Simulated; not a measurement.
# CHMg (doublet): wave-function methods side by side at angle C1–Mg2–H3 = 137.7°, 6-31G, part 2 of 3

Gaussian basis; 6-31G, core rule «outside noble gas», up to 6 orbitals frozen.

**10. CCSDTQ on UHF**

in.yaml reads:

```yaml
crystal:
  periodic: [false, false, false]
  atoms:
    - {symbol: C, position_ang: [0.496591, 0.000000, 1.369067]}
    - {symbol: Mg, position_ang: [-0.260001, 0.000000, -0.586603]}
    - {symbol: H, position_ang: [0.352120, 0.000000, -2.168839]}
basis:
  gaussian: {orbitals: 6-31G}
magnetization: {spin_polarized: true, initial_magnetization: 1}
correlation: {method: ccsdtq, electrons: outside_noble_gas}
```

Started as:

```bash
$ dft run in.yaml --threads 1 --pin off --events-out ev --progress --plain --max-ram 2393MiB
```

Output:

```text
Functional definition: HF
  name "HF"
  cite "Fock, Z. Phys. 61, 126 (1930) doi:10.1007/BF01340294"
  parent pbe
  exchange = exact_x
  correlation = 0
511 factors; integrals over basis functions are off by at most 9.5e-8 eV
mean field evaluation 1: about -6470.2458 eV, gradient 6.1e0 eV
mean field evaluation 2: about -6470.2701 eV, gradient 6.1e0 eV
mean field evaluation 4: about -6470.9521 eV, gradient 7.2e-1 eV
mean field evaluation 8: about -6470.9557 eV, gradient 1.9e-1 eV
mean field evaluation 16: about -6471.7140 eV, gradient 9.2e-5 eV
mean field evaluation 32: about -6470.9608 eV, gradient 1.1e-2 eV
mean field evaluation 64: about -6471.6548 eV, gradient 7.2e-2 eV
mean field evaluation 96: about -6470.6890 eV, gradient 9.0e0 eV
mean field evaluation 128: about -6471.7140 eV, gradient 1.7e-2 eV
mean field evaluation 160: about -6471.6728 eV, gradient 7.0e-1 eV
mean field evaluation 192: about -6471.7129 eV, gradient 7.8e-2 eV
mean field evaluation 224: about -6471.4725 eV, gradient 3.9e-2 eV
mean field evaluation 256: about -6471.5988 eV, gradient 3.9e-1 eV
mean field evaluation 288: about -6471.6501 eV, gradient 4.4e-2 eV
mean field evaluation 320: about -6470.6317 eV, gradient 1.2e0 eV
mean field evaluation 352: about -6470.1976 eV, gradient 4.6e-2 eV
mean field evaluation 384: about -6471.5080 eV, gradient 2.8e-1 eV
mean field evaluation 416: about -6470.4433 eV, gradient 2.9e0 eV
mean field evaluation 448: about -6471.4777 eV, gradient 5.5e-2 eV
mean field evaluation 480: about -6471.4716 eV, gradient 1.1e-1 eV
mean field evaluation 512: about -6470.1852 eV, gradient 5.4e-1 eV
mean field evaluation 544: about -6469.0029 eV, gradient 3.3e0 eV
mean field evaluation 576: about -6469.1723 eV, gradient 1.1e-1 eV
mean field evaluation 608: about -6468.3184 eV, gradient 3.6e0 eV
mean field evaluation 640: about -6471.4545 eV, gradient 7.8e-1 eV
mean field evaluation 672: about -6470.9583 eV, gradient 1.4e-2 eV
mean field evaluation 704: about -6470.1566 eV, gradient 5.8e-1 eV
mean field evaluation 736: about -6471.4634 eV, gradient 5.3e-1 eV
mean field evaluation 768: about -6470.1976 eV, gradient 6.9e-4 eV
mean field evaluation 800: about -6465.3500 eV, gradient 8.0e0 eV
mean field evaluation 832: about -6469.6430 eV, gradient 9.3e0 eV
mean field evaluation 864: about -6471.2631 eV, gradient 1.8e0 eV
mean field evaluation 896: about -6471.6410 eV, gradient 3.3e-3 eV
mean field evaluation 928: about -6471.5231 eV, gradient 3.7e-1 eV
mean field evaluation 960: about -6470.9584 eV, gradient 1.3e-3 eV
mean field evaluation 992: about -6470.8420 eV, gradient 6.2e-1 eV
mean field evaluation 1024: about -6470.9608 eV, gradient 1.0e-2 eV
mean field evaluation 1056: about -6470.9410 eV, gradient 1.2e0 eV
mean field evaluation 1088: about -6469.7915 eV, gradient 1.2e0 eV
mean field evaluation 1120: about -6470.1976 eV, gradient 1.8e-3 eV
mean field evaluation 1152: about -6469.5451 eV, gradient 2.0e-1 eV
mean field evaluation 1184: about -6469.5054 eV, gradient 4.3e-1 eV
mean field evaluation 1216: about -6471.4687 eV, gradient 3.4e-4 eV
mean field -6471.71403427 eV, -237.8311040741 hartree, gradient 2.4e-6 eV, S^2 1.660861; 24 other end points of the search recorded, 0 dependent functions left out
determinant -6471.71403427 eV, -237.8311040741 hartree, with singles and doubles -6473.94304602 eV, -237.9130187451 hartree
determinant -6471.64101981 eV, -237.8284208422 hartree, with singles and doubles -6473.89727102 eV, -237.9113365449 hartree
determinant -6471.47795025 eV, -237.8224281463 hartree, with singles and doubles -6473.95282948 eV, -237.9133782804 hartree
determinant -6471.47185961 eV, -237.8222043195 hartree, with singles and doubles -6473.91463830 eV, -237.9119747807 hartree
determinant -6471.46868537 eV, -237.8220876683 hartree, with singles and doubles -6473.90336882 eV, -237.9115606350 hartree
determinant -6470.95835625 eV, -237.8033334190 hartree, with singles and doubles -6473.40414253 eV, -237.8932144072 hartree
determinant -6470.19759078 eV, -237.7753758038 hartree, with singles and doubles -6472.64916812 eV, -237.8654696092 hartree
determinant -6469.18589729 eV, -237.7381967536 hartree, with singles and doubles -6471.75587739 eV, -237.8326417805 hartree
determinant -6471.71403427 eV, -237.8311040741 hartree, with singles and doubles -6474.35476389 eV, -237.9281490976 hartree
determinant -6471.64101981 eV, -237.8284208422 hartree, with singles and doubles -6474.36254582 eV, -237.9284350785 hartree
determinant -6471.47795025 eV, -237.8224281463 hartree, with singles and doubles -6474.35674657 eV, -237.9282219598 hartree
determinant -6471.47185961 eV, -237.8222043195 hartree, with singles and doubles -6474.35603052 eV, -237.9281956454 hartree
determinant -6471.46868537 eV, -237.8220876683 hartree, with singles and doubles -6474.29722485 eV, -237.9260345769 hartree
determinant -6470.95835625 eV, -237.8033334190 hartree, with singles and doubles -6473.41343013 eV, -237.8935557199 hartree
determinant -6470.19759078 eV, -237.7753758038 hartree, with singles and doubles -6472.67748882 eV, -237.8665103757 hartree
determinant -6469.18589729 eV, -237.7381967536 hartree, with no singles and doubles
determinant -6470.96081676 eV, -237.8034238410 hartree, with singles and doubles -6473.41011287 eV, -237.8934338129 hartree
determinant -6470.15572015 eV, -237.7738370864 hartree, with singles and doubles -6472.61180405 eV, -237.8640965050 hartree
determinant -6469.17502625 eV, -237.7377972503 hartree, with singles and doubles -6471.72247023 eV, -237.8314140899 hartree
6 core orbitals not correlated: weight in the atoms' cores, before any rotation towards them, 1.000 or more for the frozen orbitals, at most 0.000 for the correlated occupied ones
reference -6471.71403427 eV, -237.8311040741 hartree; 4, 3 occupied and 14, 15 virtual orbitals, 511 factors
second order -1.43110052 eV of doubles, -0.00000000 eV of singles
cycle   1  -1.79223989 eV  change   -3.6e-1 eV  update   7.2e-2
cycle   2  -2.06017653 eV  change   -2.7e-1 eV  update   4.7e-2
cycle   3  -2.16012906 eV  change   -1.0e-1 eV  update   3.6e-2
cycle   4  -2.20977364 eV  change   -5.0e-2 eV  update   3.2e-2
cycle   5  -2.22178743 eV  change   -1.2e-2 eV  update   3.1e-2
cycle   6  -2.20385561 eV  change    1.8e-2 eV  update   3.1e-2
cycle   7  -2.12442536 eV  change    7.9e-2 eV  update   3.1e-2
cycle   8  -1.97941074 eV  change    1.5e-1 eV  update   3.0e-2
cycle   9  -1.91956812 eV  change    6.0e-2 eV  update   2.7e-2
cycle  10  -1.81600550 eV  change    1.0e-1 eV  update   2.2e-2
cycle  11  -1.88578930 eV  change   -7.0e-2 eV  update   1.9e-2
cycle  12  -1.75166763 eV  change    1.3e-1 eV  update   1.7e-2
cycle  13  -1.89435984 eV  change   -1.4e-1 eV  update   1.4e-2
cycle  14  -1.82946269 eV  change    6.5e-2 eV  update   1.6e-2
cycle  15  -1.79446907 eV  change    3.5e-2 eV  update   9.9e-3
cycle  16  -1.79531782 eV  change   -8.5e-4 eV  update   6.9e-3
cycle  17  -1.81443295 eV  change   -1.9e-2 eV  update   5.8e-3
cycle  18  -1.80652513 eV  change    7.9e-3 eV  update   5.0e-3
cycle  19  -1.80132036 eV  change    5.2e-3 eV  update   3.8e-3
cycle  20  -1.80753119 eV  change   -6.2e-3 eV  update   3.1e-3
cycle  21  -1.80583079 eV  change    1.7e-3 eV  update   2.4e-3
cycle  22  -1.80664880 eV  change   -8.2e-4 eV  update   1.7e-3
cycle  23  -1.80830266 eV  change   -1.7e-3 eV  update   1.5e-3
cycle  24  -1.80883606 eV  change   -5.3e-4 eV  update   1.1e-3
cycle  25  -1.81013727 eV  change   -1.3e-3 eV  update   9.1e-4
cycle  26  -1.81069536 eV  change   -5.6e-4 eV  update   7.6e-4
cycle  27  -1.81144881 eV  change   -7.5e-4 eV  update   6.8e-4
cycle  28  -1.81258769 eV  change   -1.1e-3 eV  update   6.5e-4
cycle  29  -1.81319361 eV  change   -6.1e-4 eV  update   5.1e-4
cycle  30  -1.81359867 eV  change   -4.1e-4 eV  update   4.1e-4
cycle  31  -1.81386009 eV  change   -2.6e-4 eV  update   3.5e-4
cycle  32  -1.81392548 eV  change   -6.5e-5 eV  update   2.6e-4
cycle  33  -1.81394226 eV  change   -1.7e-5 eV  update   2.3e-4
cycle  34  -1.81398468 eV  change   -4.2e-5 eV  update   1.6e-4
cycle  35  -1.81395931 eV  change    2.5e-5 eV  update   1.4e-4
cycle  36  -1.81394484 eV  change    1.4e-5 eV  update   1.2e-4
cycle  37  -1.81388672 eV  change    5.8e-5 eV  update   1.2e-4
cycle  38  -1.81388829 eV  change   -1.6e-6 eV  update   9.6e-5
cycle  39  -1.81386724 eV  change    2.1e-5 eV  update   9.7e-5
cycle  40  -1.81384667 eV  change    2.1e-5 eV  update   9.9e-5
cycle  41  -1.81387593 eV  change   -2.9e-5 eV  update   9.7e-5
cycle  42  -1.81397868 eV  change   -1.0e-4 eV  update   9.6e-5
cycle  43  -1.81439097 eV  change   -4.1e-4 eV  update   9.1e-5
cycle  44  -1.81451875 eV  change   -1.3e-4 eV  update   7.3e-5
cycle  45  -1.81459914 eV  change   -8.0e-5 eV  update   6.3e-5
cycle  46  -1.81462282 eV  change   -2.4e-5 eV  update   5.5e-5
cycle  47  -1.81465864 eV  change   -3.6e-5 eV  update   5.1e-5
cycle  48  -1.81470834 eV  change   -5.0e-5 eV  update   4.6e-5
cycle  49  -1.81473318 eV  change   -2.5e-5 eV  update   3.8e-5
cycle  50  -1.81475897 eV  change   -2.6e-5 eV  update   3.5e-5
cycle  51  -1.81476419 eV  change   -5.2e-6 eV  update   3.0e-5
cycle  52  -1.81475667 eV  change    7.5e-6 eV  update   2.2e-5
cycle  53  -1.81473907 eV  change    1.8e-5 eV  update   1.8e-5
cycle  54  -1.81473148 eV  change    7.6e-6 eV  update   1.4e-5
cycle  55  -1.81472680 eV  change    4.7e-6 eV  update   1.2e-5
cycle  56  -1.81472245 eV  change    4.3e-6 eV  update   1.2e-5
cycle  57  -1.81472164 eV  change    8.0e-7 eV  update   1.0e-5
cycle  58  -1.81472095 eV  change    6.9e-7 eV  update   1.0e-5
cycle  59  -1.81472297 eV  change   -2.0e-6 eV  update   1.0e-5
cycle  60  -1.81473072 eV  change   -7.8e-6 eV  update   1.0e-5
cycle  61  -1.81476383 eV  change   -3.3e-5 eV  update   1.1e-5
cycle  62  -1.81479206 eV  change   -2.8e-5 eV  update   8.3e-6
cycle  63  -1.81480341 eV  change   -1.1e-5 eV  update   5.5e-6
cycle  64  -1.81480869 eV  change   -5.3e-6 eV  update   4.4e-6
cycle  65  -1.81481261 eV  change   -3.9e-6 eV  update   3.7e-6
cycle  66  -1.81481740 eV  change   -4.8e-6 eV  update   2.8e-6
cycle  67  -1.81482041 eV  change   -3.0e-6 eV  update   2.5e-6
cycle  68  -1.81482179 eV  change   -1.4e-6 eV  update   1.9e-6
cycle  69  -1.81482197 eV  change   -1.8e-7 eV  update   1.5e-6
cycle  70  -1.81482166 eV  change    3.1e-7 eV  update   1.2e-6
cycle  71  -1.81482131 eV  change    3.5e-7 eV  update   1.0e-6
cycle  72  -1.81482124 eV  change    6.9e-8 eV  update   7.5e-7
cycle  73  -1.81482120 eV  change    4.4e-8 eV  update   6.3e-7
cycle  74  -1.81482108 eV  change    1.2e-7 eV  update   5.5e-7
cycle  75  -1.81482090 eV  change    1.8e-7 eV  update   5.2e-7
cycle   1  -1.81482055 eV  update   5.1e-7
cycle   2  -1.81482081 eV  change   -2.5e-7 eV  update   5.2e-7
cycle   3  -1.81482174 eV  change   -9.4e-7 eV  update   5.1e-7
cycle   4  -1.81482267 eV  change   -9.3e-7 eV  update   4.9e-7
cycle   5  -1.81482364 eV  change   -9.7e-7 eV  update   4.3e-7
cycle   6  -1.81482423 eV  change   -5.9e-7 eV  update   3.2e-7
cycle   7  -1.81482446 eV  change   -2.3e-7 eV  update   2.4e-7
cycle   8  -1.81482463 eV  change   -1.7e-7 eV  update   2.0e-7
cycle   9  -1.81482483 eV  change   -2.0e-7 eV  update   1.7e-7
cycle  10  -1.81482498 eV  change   -1.6e-7 eV  update   1.5e-7
the amplitudes ended above the screening CCSD energy; trying again from the screening CCSD amplitudes
cycle   1  -2.64073025 eV  change   -6.3e-7 eV  update   8.3e-2
cycle   2  -2.68997737 eV  change   -4.9e-2 eV  update   4.4e-2
cycle   3  -2.70526968 eV  change   -1.5e-2 eV  update   3.4e-2
cycle   4  -2.65284446 eV  change    5.2e-2 eV  update   3.1e-2
cycle   5  -2.76570927 eV  change   -1.1e-1 eV  update   3.7e-2
cycle   6  -2.87105899 eV  change   -1.1e-1 eV  update   3.0e-2
cycle   7  -2.94565245 eV  change   -7.5e-2 eV  update   2.6e-2
cycle   8  -3.08297437 eV  change   -1.4e-1 eV  update   2.1e-2
cycle   9  -3.06811251 eV  change    1.5e-2 eV  update   1.2e-2
cycle  10  -3.11316014 eV  change   -4.5e-2 eV  update   1.0e-2
cycle  11  -3.15670358 eV  change   -4.4e-2 eV  update   6.6e-3
cycle  12  -3.15442532 eV  change    2.3e-3 eV  update   3.4e-3
cycle  13  -3.16365352 eV  change   -9.2e-3 eV  update   2.3e-3
cycle  14  -3.17229790 eV  change   -8.6e-3 eV  update   1.7e-3
cycle  15  -3.16504719 eV  change    7.3e-3 eV  update   1.5e-3
cycle  16  -3.16425411 eV  change    7.9e-4 eV  update   8.8e-4
cycle  17  -3.16654294 eV  change   -2.3e-3 eV  update   6.9e-4
cycle  18  -3.16633122 eV  change    2.1e-4 eV  update   4.3e-4
cycle  19  -3.16643934 eV  change   -1.1e-4 eV  update   3.0e-4
cycle  20  -3.16672405 eV  change   -2.8e-4 eV  update   2.4e-4
cycle  21  -3.16654457 eV  change    1.8e-4 eV  update   2.1e-4
cycle  22  -3.16621019 eV  change    3.3e-4 eV  update   1.4e-4
cycle  23  -3.16607792 eV  change    1.3e-4 eV  update   8.6e-5
cycle  24  -3.16615569 eV  change   -7.8e-5 eV  update   5.5e-5
cycle  25  -3.16626006 eV  change   -1.0e-4 eV  update   4.1e-5
cycle  26  -3.16632100 eV  change   -6.1e-5 eV  update   2.3e-5
cycle  27  -3.16630153 eV  change    1.9e-5 eV  update   1.6e-5
cycle  28  -3.16628621 eV  change    1.5e-5 eV  update   1.5e-5
cycle  29  -3.16627566 eV  change    1.1e-5 eV  update   7.3e-6
cycle  30  -3.16627313 eV  change    2.5e-6 eV  update   5.0e-6
cycle  31  -3.16627677 eV  change   -3.6e-6 eV  update   3.2e-6
cycle  32  -3.16628081 eV  change   -4.0e-6 eV  update   2.2e-6
cycle  33  -3.16628367 eV  change   -2.9e-6 eV  update   1.7e-6
cycle  34  -3.16628298 eV  change    6.9e-7 eV  update   1.1e-6
cycle  35  -3.16628256 eV  change    4.2e-7 eV  update   8.4e-7
cycle  36  -3.16628195 eV  change    6.0e-7 eV  update   6.7e-7
cycle  37  -3.16628193 eV  change    2.5e-8 eV  update   5.1e-7
cycle  38  -3.16628194 eV  change   -8.4e-9 eV  update   3.9e-7
cycle  39  -3.16628197 eV  change   -3.7e-8 eV  update   3.7e-7
cycle   1  -3.16628204 eV  update   2.9e-7
cycle   2  -3.16628208 eV  change   -3.7e-8 eV  update   2.2e-7
cycle   3  -3.16628217 eV  change   -8.6e-8 eV  update   1.9e-7
cycle   4  -3.16628229 eV  change   -1.2e-7 eV  update   1.5e-7
cycle   5  -3.16628236 eV  change   -7.0e-8 eV  update   1.2e-7
cycle   6  -3.16628239 eV  change   -3.0e-8 eV  update   8.1e-8
cycle   7  -3.16628239 eV  change   -7.9e-9 eV  update   5.2e-8
cycle   8  -3.16628241 eV  change   -1.3e-8 eV  update   3.7e-8
cycle   9  -3.16628242 eV  change   -1.8e-8 eV  update   2.7e-8
WARN: the amplitudes ended 0.826 eV above the screening CCSD of this reference; a lower solution may exist
Total energy: -6473.52885925 eV, -237.8977976621 hartree
```

Run time: 83 s. Hardware: 1 thread of Arm Neoverse V2, shared host.

From the report: ⟨S²⟩ of the determinant 1.661 (pure doublet: 0.75); correlation -1.8148 eV; T1 0.195; largest double amplitude 0.10. The determinant of CCSDTQ (⟨S²⟩ 1.66) is far from a pure spin state, so its energy mixes those of several spin states; high orders of coupled cluster remove much of that, low ones don't. 

(Part 2 of 3 ends here.)
